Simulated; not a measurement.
# LuIr2, first-principles data

LuIr2:
```yaml
crystal:
  lattice:
    - [0.00000, 3.73167, 3.73167]
    - [3.73167, 0.00000, 3.73167]
    - [3.73167, 3.73167, 0.00000]
  atoms:
    - { symbol: Lu, position: [0.25000, 0.25000, 0.25000] }
    - { symbol: Lu, position: [0.00000, 0.00000, 0.00000] }
    - { symbol: Ir, position: [0.62500, 0.12500, 0.62500] }
    - { symbol: Ir, position: [0.62500, 0.62500, 0.62500] }
    - { symbol: Ir, position: [0.12500, 0.62500, 0.62500] }
    - { symbol: Ir, position: [0.62500, 0.62500, 0.12500] }
```

Space group Fd-3m (No. 227), cubic Laves (MgCu2 type); conventional cell a = 7.463 Å, b = 7.463 Å, c = 7.463 Å, α = 90.00°, β = 90.00°, γ = 90.00°.

Method: r²SCAN (plane waves, PAW). Geometry: relaxed at this level of theory. Other levels are named where they apply.

**Cell and energy**

- Volume per atom: 17.32 Å³
- Density: 17.88 g/cm³
- Formation energy from the elements (no fitted shifts): -0.88 eV/atom

**Electronic structure**

- Electronic character: metallic (no gap)
- Density of states at the Fermi level: 0.50 states/eV per atom (mean over ±0.08 eV)

Measured values beside these (the calculation is for a static lattice, so differences also hold thermal and zero-point effects unless the basis says static lattice):

| quantity | measured | r²SCAN | basis and source |
|---|---|---|---|
| ΔH_f (eV/atom) | -0.74 | -0.88 | room temperature; 298 K; as given in Amanda Wang, Ryan Kingsbury, Matthew McDermott et al., Scientific Reports (2021), doi:10.1038/s41598-021-94550-5 |

The first step of the workflow began from a Materials Project structure, measured or hypothetical; the Crystallography Open Database files this formula in space group No. 227, but the cells were not matched. Whether it is the stable phase at ambient conditions was not checked. The r²SCAN relaxation kept the symmetry of its start; whether a distortion lowers the energy is not shown. No spin polarisation was allowed. The references are the lowest solids computed at this level, not always the standard phases. Scalar-relativistic: spin–orbit coupling is off unless named, which matters more the heavier the elements.

Potentials: the later of the program's two PAW sets.
